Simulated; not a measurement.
GeS in space group Pnma (No. 62; Ge on 4c, S on 4c) is relaxed with PBE+D3(BJ) in a plane-wave PAW code. What lattice parameters of the conventional cell result?

a = 10.661 Å, b = 3.681 Å, c = 4.356 Å.

Give the free coordinates with the occupied sites.

In one choice of origin and axes:

| atom | site | symmetry | x | y | z |
|---|---|---|---|---|---|
| Ge | 4c | .m. | 0.3755 | 0.2500 | 0.1349 |
| S | 4c | .m. | 0.1507 | 0.2500 | 0.0048 |

Is it a metal or does it have a gap at this level?

A gap of 1.22 eV, indirect.

Measured, for comparison: gap (eV) 1.65 [room temperature; as given in M. J. van Setten, M. Giantomassi, X. Gonze et al., Physical review. B. (2017), arXiv:1709.07349] against 1.22. The calculation is for a static lattice.

Symmetry was held in the PBE+D3(BJ) relaxation. Scalar-relativistic: spin–orbit coupling is off unless named, which matters more the heavier the elements.

Potentials: the later of the program's two PAW sets.
